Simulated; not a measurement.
# Lattice parameter a of some fcc solids

Method: B3LYP (VWN-RPA form) (plane waves, PAW). References are measured values corrected to a static lattice.

Values in Å.

```
solid   reference  B3LYP (VWN-RPA form)  error (%)
------  ---------  --------------------  ---------
fcc Ag      4.062                 4.231      +4.16
fcc Ca     5.553¶                 5.569      +0.29
fcc Ir      3.831                 3.885      +1.41
fcc Pb     4.902¶                 5.123      +4.51
fcc Pd      3.876                 3.988      +2.89
fcc Au      4.062                 4.229      +4.11
fcc Al      4.018                 4.061      +1.07
fcc Ni      3.508                 3.549      +1.17
fcc Sr     6.045¶                 6.071      +0.43
fcc Cu     3.595¶                 3.690      +2.64
fcc Rh      3.794                 3.845      +1.34
```

Over these 11 solids the mean error is +2.18 %, the mean absolute error 2.18 % (median 1.41 %), and the worst case fcc Pb at +4.51 %; the value is above the reference in 11 of 11 cases.

All these references are brought to a static lattice.

Spin–orbit coupling is left out, also for the solids with elements from indium on (fcc Ir, fcc Pb, fcc Au); its size isn't shown.

¶ marks references of a special kind: fcc Ca, 5.553 Å (measured, low-temperature or extrapolated to 0 K; zero-point anharmonic expansion removed; as tabulated in Csonka et al. (2009), arXiv:0903.4037); fcc Pb, 4.902 Å (measured, low-temperature or extrapolated to 0 K; zero-point anharmonic expansion removed, our sources range from 4.902 to 4.912; as tabulated in Csonka et al. (2009), arXiv:0903.4037); fcc Sr, 6.045 Å (measured, low-temperature or extrapolated to 0 K; zero-point anharmonic expansion removed; as tabulated in Csonka et al. (2009), arXiv:0903.4037); fcc Cu, 3.595 Å (measured, low-temperature or extrapolated to 0 K; zero-point anharmonic expansion removed; as tabulated in Csonka et al. (2009), arXiv:0903.4037).

Exact exchange on metals is sensitive to the k mesh.

Differences are worked out from the printed values.

Caveats: the cell's volume is over a tenth larger than the measured one for fcc Ag, fcc Pb and fcc Au, in the same fcc structure. The program's density-functional and Hartree–Fock values are scalar-relativistic unless marked +SOC, with PAW data made under PBE.

The program's runs of these crystals have no spin polarisation, but for fcc Ni. Meta-GGAs and exact exchange favour moments, which can bear on fcc Pd, fcc Ni, fcc Rh.

Density-functional runs with spin start from parallel moments for fcc Ni.

Not in this set, of the fcc solids with a reference value in our tables and a result at some level: 1 for no value at B3LYP (VWN-RPA form) (not run, a failed fit, an unstable or unbound cell, or a value held back for tests). These can be a level's best or worst cases. At least 1 more with a reference value is held back for tests. Solids without a released value at any level aren't counted. Layered and molecular crystals are counted apart. The metals Ce to Yb are counted apart.

References as tabulated in Mejia-Rodriguez and Trickey (2018), arXiv:1807.09216; Csonka et al. (2009), arXiv:0903.4037.

The program is an electronic-structure code.
